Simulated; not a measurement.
# SO2 (sulfur dioxide) at BHLYP/def2-TZVPP

Aim: the vertical ionisation energy of SO2 (sulfur dioxide) at BHLYP/def2-TZVPP, from 2 runs. 

Program for the calculation: unnamed code.

41 further runs of the same task are left out: 1 that didn't finish, 40 set aside as unsound or not needed.

**Measured values to compare with.**

NIST CCCBDB quotes, for the gas: vertical ionisation energy 12.5 eV.

The runs below are set against these values where they give the same quantity.

**1. Starting point**

SO2: 3 atoms, total charge 0, spin state singlet. As SMILES, `O=S=O`. Geometry: relaxed at PBE0-D4/def2-TZVP.

Bond lengths: O1–S2 1.431 Å, S2–O3 1.431 Å. Angles: O1–S2–O3 118.9°.

**2. A single-point energy at BHLYP/def2-TZVPP**

in.yaml reads:

```yaml
crystal:
  periodic: [false, false, false]
  atoms:
    - symbol: O
      position_ang: [-0.974420, 0.645900, -0.459510]
    - symbol: S
      position_ang: [0.269520, 0.357380, 0.186790]
    - symbol: O
      position_ang: [0.704900, -1.003280, 0.272720]
basis:
  gaussian:
    orbitals: def2-TZVPP
hamiltonian:
  xc: {name: BHLYP}
accuracy: high
output:
  orbitals: {seedname: orbitals}
```

Started as:

```
$ dft run in.yaml --threads 1 --pin off --max-ram 3480MiB --events-out events.jsonl --progress --plain --runs-dir runs
```

What it wrote:

```text
Warning: RAYON_NUM_THREADS=1 ignored (pool sized by the plan → 1); use --threads N
Functional definition: BHLYP
  name "BHLYP"
  parameter a = 0.5
  exchange = (1 - a)*b88_x + a*exact_x
  correlation = lyp_c
1620 factors; integrals over basis functions are off by at most 3.2e-9 eV
mean field evaluation 1: about -14922.9603 eV, gradient 6.0e1 eV
mean field evaluation 2: about -14915.9975 eV, gradient 8.8e1 eV
mean field evaluation 4: about -14928.7162 eV, gradient 7.4e-1 eV
mean field evaluation 8: about -14928.7259 eV, gradient 3.1e-2 eV
mean field evaluation 16: about -14928.7259 eV, gradient 9.4e-6 eV
mean field -14928.72590430 eV, -548.6205579292 hartree, gradient 2.9e-8 eV, S^2 0.000000; 0 other end points of the search recorded, 0 dependent functions left out
reference -14928.72592322 eV, -548.6205586243 hartree; 16, 16 occupied and 88, 88 virtual orbitals, 1620 factors
Total energy: -14928.72592322 eV, -548.6205586243 hartree
```

Wall time 4.5 s (1 thread of Arm Neoverse V1, shared host); peak memory 0.24 GiB.

**3. The doublet cation, same level**

molecule.yaml reads:

```yaml
crystal:
  periodic: [false, false, false]
  atoms:
    - {symbol: O, position_ang: [-0.974420, 0.645900, -0.459510]}
    - {symbol: S, position_ang: [0.269520, 0.357380, 0.186790]}
    - {symbol: O, position_ang: [0.704900, -1.003280, 0.272720]}
basis:
  gaussian:
    orbitals: def2-TZVPP
total_charge: 1
magnetization:
  spin_polarized: true
  initial_magnetization: 1
hamiltonian:
  xc: {name: BHLYP}
accuracy: high
output:
  orbitals: {seedname: orbitals}
```

Started as:

```
$ dft run molecule.yaml --threads 1 --pin off --max-ram 3480MiB --events-out events.jsonl --progress --plain --runs-dir runs
```

What it wrote:

```text
Warning: RAYON_NUM_THREADS=1 ignored (pool sized by the plan → 1); use --threads N
[... 5 set-up lines as earlier in the session ...]
1620 factors; integrals over basis functions are off by at most 3.2e-9 eV
mean field evaluation 1: about -14902.7360 eV, gradient 6.3e1 eV
mean field evaluation 2: about -14877.4680 eV, gradient 1.1e2 eV
mean field evaluation 4: about -14916.0144 eV, gradient 2.4e0 eV
mean field evaluation 8: about -14916.1541 eV, gradient 2.9e-1 eV
mean field evaluation 16: about -14916.1563 eV, gradient 3.7e-3 eV
mean field evaluation 32: about -14916.1563 eV, gradient 6.5e-7 eV
mean field evaluation 64: about -14915.0166 eV, gradient 1.1e1 eV
mean field -14916.18248870 eV, -548.1595959080 hartree, gradient 2.9e-8 eV, S^2 0.775827; 5 other end points of the search recorded, 0 dependent functions left out
reference -14916.18250641 eV, -548.1595965590 hartree; 16, 15 occupied and 88, 89 virtual orbitals, 1620 factors
Total energy: -14916.18250641 eV, -548.1595965590 hartree
```

Wall time 24 s (1 thread of Arm Neoverse V1, shared host); peak memory 0.34 GiB.

**4. Summary of results**

Level: BHLYP/def2-TZVPP.

| quantity | value |
| --- | --- |
| singlet SO2: total energy | -548.62056 Eh |
| singlet SO2: HOMO energy | -11.08 eV |
| singlet SO2: LUMO energy | -2.33 eV |
| singlet SO2: HOMO–LUMO gap | 8.75 eV |
| doublet cation: total energy | -548.15960 Eh |
| doublet cation: HOMO energy (highest over α and β) | -20.07 eV |
| doublet cation: LUMO energy (lowest over α and β) | -13.87 eV |
| doublet cation: ⟨S²⟩ | 0.776 |
| vertical ionisation energy (to the doublet cation) | 12.543 eV |

What this shows: Removing an electron at fixed nuclei costs 12.54 eV (289 kcal/mol). The negative HOMO energy of the first species, 11.08 eV, lies 1.46 eV below that difference. The measured vertical value is 12.50 eV (NIST CCCBDB): this level is 0.04 eV (0.3 %) too high.
